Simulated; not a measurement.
# CH₄ (triplet): correlated methods under varied settings at distance H1–H2 along a hydrogen transfer = 0.745 Å

What do other methods and options give for CH₄ (triplet) at this geometry, and how long do they take?

Method: the settings change from run to run; program: unnamed code, Gaussian basis.

5 further runs of the same task are left out: 4 that didn't finish, 1 set aside as unsound or not needed.

**1. The geometry**

The geometry derives from fragments relaxed apart (PBE0/def2-TZVP) and kept rigid, so it is no stationary point. A hydrogen atom is moved between rigid fragments.

5 atoms, charge 0, spin multiplicity 3.

Atoms are counted from 1 here; the program's logs count them from 0.

Bond lengths: H1–H2 0.745 Å, C3–H4 1.079 Å, C3–H5 1.079 Å. Angles: H4–C3–H5 134.8°.

**2. HF/6-31G**

The input, in.yaml:

```yaml
crystal:
  periodic: [false, false, false]
  atoms:
    - {symbol: H, position_ang: [-2.156214, 0.000000, 0.000000]}
    - {symbol: H, position_ang: [-1.411214, 0.000000, 0.000000]}
    - {symbol: C, position_ang: [0.196786, 0.000000, 0.000000]}
    - {symbol: H, position_ang: [0.611254, 0.000000, 0.996161]}
    - {symbol: H, position_ang: [0.611254, 0.000000, -0.996161]}
basis:
  gaussian: {orbitals: 6-31G}
magnetization: {spin_polarized: false, initial_magnetization: 2}
hamiltonian: {xc: hf}
output: {forces: true, orbitals: {seedname: orbitals}}
```

On the command line:

```sh
$ dft run in.yaml --threads 1 --pin off --events-out ev --progress --plain --max-ram 2393MiB
```

The program printed:

```text
Functional definition: HF
  name "HF"
  cite "Fock, Z. Phys. 61, 126 (1930) doi:10.1007/BF01340294"
  parent pbe
  exchange = exact_x
  correlation = 0
255 factors; integrals over basis functions are off by at most 1.0e-3 eV
mean field evaluation 1: about -1087.9148 eV, gradient 1.0e1 eV
mean field evaluation 2: about -1087.9127 eV, gradient 1.0e1 eV
mean field evaluation 4: about -1088.6858 eV, gradient 9.6e-1 eV
mean field evaluation 8: about -1088.6954 eV, gradient 1.4e-5 eV
mean field -1088.69535722 eV, -40.0088164337 hartree, gradient 3.8e-5 eV, S^2 2.000000; 0 other end points of the search recorded, 0 dependent functions left out
the calculation of the forces begins
reference -1088.69535722 eV, -40.0088164337 hartree; 6, 4 occupied and 11, 13 virtual orbitals, 255 factors
Total energy: -1088.69535722 eV, -40.0088164337 hartree
Atom 0 at    -2.156214     0.000000     0.000000 Å, force    -0.634497    -0.000000    -0.000000 eV/Å
Atom 1 at    -1.411214     0.000000     0.000000 Å, force    -1.043129     0.000000    -0.000000 eV/Å
Atom 2 at     0.196786     0.000000     0.000000 Å, force     1.332454     0.000000     0.000000 eV/Å
Atom 3 at     0.611254     0.000000     0.996161 Å, force     0.172586    -0.000000    -0.450360 eV/Å
Atom 4 at     0.611254     0.000000    -0.996161 Å, force     0.172586    -0.000000     0.450360 eV/Å
Dipole moment:     0.159614    -0.000000    -0.000000 e Å
```

Wall time 0.09 s (1 thread of Intel Xeon Platinum 8488C, shared host).

**3. CCSD(T) on ROHF/STO-3G**

Changes to in.yaml since step 2:

```diff
@@ -9,5 +9,4 @@
 basis:
-  gaussian: {orbitals: 6-31G}
+  gaussian: {orbitals: STO-3G}
 magnetization: {spin_polarized: false, initial_magnetization: 2}
-hamiltonian: {xc: hf}
-output: {forces: true, orbitals: {seedname: orbitals}}
+correlation: {method: ccsd_t, electrons: all, diis_vectors: 4}
```

The command is unchanged.

The program printed, cut to the lines that bear on the results:

```text
Functional definition: HF
  name "HF"
  cite "Fock, Z. Phys. 61, 126 (1930) doi:10.1007/BF01340294"
  parent pbe
[...]
112 factors; integrals over basis functions are off by at most 3.1e-5 eV
[...]
mean field -1075.49044343 eV, -39.5235448026 hartree, gradient 1.0e-6 eV, S^2 2.000000; 0 other end points of the search recorded, 0 dependent functions left out
[...]
reference -1075.49044343 eV, -39.5235448026 hartree; 6, 4 occupied and 3, 5 virtual orbitals, 112 factors
second order -1.07324761 eV of doubles, -0.08946790 eV of singles
cycle   1  -1.56334121 eV  change   -4.0e-1 eV  update   5.0e-2
[...]
cycle  10  -1.81815055 eV  change   -1.3e-6 eV  update   1.5e-6
perturbative correction -0.00399274 eV, -0.0001467305 hartree
Total energy: -1077.31258672 eV, -39.5905073333 hartree
```

Wall time 0.15 s (1 thread of Intel Xeon Platinum 8488C, shared host).

From the report: correlation -1.8221 eV; T1 0.020; largest double amplitude 0.07.

**4. BCCD on ROHF/6-31++G****

Changes to in.yaml since step 3:

```diff
@@ -9,4 +9,6 @@
 basis:
-  gaussian: {orbitals: STO-3G}
+  gaussian: {orbitals: "6-31++G**"}
 magnetization: {spin_polarized: false, initial_magnetization: 2}
-correlation: {method: ccsd_t, electrons: all, diis_vectors: 4}
+correlation: {method: bccd, electrons: all, diis_vectors: 2}
+accuracy: high
+output: {forces: true}
```

Same command.

The program printed, cut to the lines that bear on the results:

```text
Functional definition: HF
  name "HF"
  cite "Fock, Z. Phys. 61, 126 (1930) doi:10.1007/BF01340294"
  parent pbe
[...]
853 factors; integrals over basis functions are off by at most 3.3e-9 eV
[...]
mean field -1089.22969545 eV, -40.0284530014 hartree, gradient 8.1e-9 eV, S^2 2.000000; 0 other end points of the search recorded, 0 dependent functions left out
reference -1089.22969545 eV, -40.0284530014 hartree; 6, 4 occupied and 37, 39 virtual orbitals, 853 factors
second order -3.69187608 eV of doubles, -0.11059380 eV of singles
cycle   1  -4.34654537 eV  change   -5.4e-1 eV  update   5.0e-2
[...]
cycle  27  -4.52098465 eV  change  -2.2e-10 eV  update  9.7e-10
[...]
Total energy: -1093.75068010 eV, -40.1945961227 hartree
Atom 0 at    -2.156214     0.000000     0.000000 Å, force    -1.234665     0.000000    -0.000000 eV/Å
Atom 1 at    -1.411214     0.000000     0.000000 Å, force     0.274853    -0.000000     0.000000 eV/Å
Atom 2 at     0.196786     0.000000     0.000000 Å, force     0.600488     0.000000    -0.000000 eV/Å
Atom 3 at     0.611254     0.000000     0.996161 Å, force     0.179662    -0.000000    -0.153956 eV/Å
Atom 4 at     0.611254     0.000000    -0.996161 Å, force     0.179662     0.000000     0.153956 eV/Å
Dipole moment:     0.133753    -0.000000    -0.000000 e Å
```

Run time: 7 s. Hardware: 1 thread of Intel Xeon Platinum 8488C, shared host; peak memory 0.32 GiB.

From the report: correlation -4.5210 eV; largest double amplitude 0.04.

**5. CCSDT(Q)/B on UHF/def2-mTZVP**

Changes to in.yaml since step 4:

```diff
@@ -9,6 +9,4 @@
 basis:
-  gaussian: {orbitals: "6-31++G**"}
-magnetization: {spin_polarized: false, initial_magnetization: 2}
-correlation: {method: bccd, electrons: all, diis_vectors: 2}
-accuracy: high
-output: {forces: true}
+  gaussian: {orbitals: def2-mTZVP}
+magnetization: {spin_polarized: true, initial_magnetization: 2}
+correlation: {method: ccsdt_q_b, electrons: all, diis_vectors: 1}
```

Launched as before.

The program printed, cut to the lines that bear on the results:

```text
Functional definition: HF
  name "HF"
  cite "Fock, Z. Phys. 61, 126 (1930) doi:10.1007/BF01340294"
  parent pbe
[...]
530 factors; integrals over basis functions are off by at most 2.5e-7 eV
[...]
mean field -1089.49414235 eV, -40.0381712457 hartree, gradient 3.0e-6 eV, S^2 2.029549; 0 other end points of the search recorded, 0 dependent functions left out
reference -1089.49414235 eV, -40.0381712457 hartree; 6, 4 occupied and 25, 27 virtual orbitals, 530 factors
second order -3.41991469 eV of doubles, -0.00000000 eV of singles
cycle   1  -3.90736712 eV  change   -4.9e-1 eV  update   5.3e-2
[...]
cycle  20  -4.21602923 eV  change   -4.8e-7 eV  update   5.3e-7
perturbative correction -0.00128659 eV, -0.0000472813 hartree
Total energy: -1093.71145817 eV, -40.1931547435 hartree
```

Run time: 8 s. Hardware: 1 thread of Intel Xeon Platinum 8488C, shared host.

From the report: ⟨S²⟩ of the determinant 2.030 (pure triplet: 2.00); correlation -4.2173 eV; T1 0.012; largest double amplitude 0.05.

**6. The runs in one table**

Where basis and cores are those of an earlier FCI/6-31G run (-1091.5267 eV), and the state is the same kind, the miss against it is given.

| level | correlated | functions | energy (eV) | from FCI (meV) | time |
| --- | --- | --- | --- | --- | --- |
| HF/6-31G |  | 17 | -1088.6954 | 2831.4 | 0.09 s |
| CCSD(T) on ROHF/STO-3G | all | 9 | -1077.3126 |  | 0.15 s |
| BCCD on ROHF/6-31++G** | all | 43 | -1093.7507 |  | 7 s |
| CCSDT(Q)/B on UHF/def2-mTZVP | all | 31 | -1093.7115 |  | 8 s |

**7. Summary of results**

| quantity | value |
| --- | --- |
| runs | 4 |
| quickest | HF/6-31G, 0.09 s |
| slowest | CCSDT(Q)/B on UHF/def2-mTZVP, 8 s |

In words: Total energies in different bases, with other cores or another treatment of relativity can't be set against each other. CCSDT(Q)/B on UHF/def2-mTZVP took 89 times as long as HF/6-31G; the jobs differ in more than the method. Hartree-Fock, CASSCF and CASCI lack dynamic correlation by design.
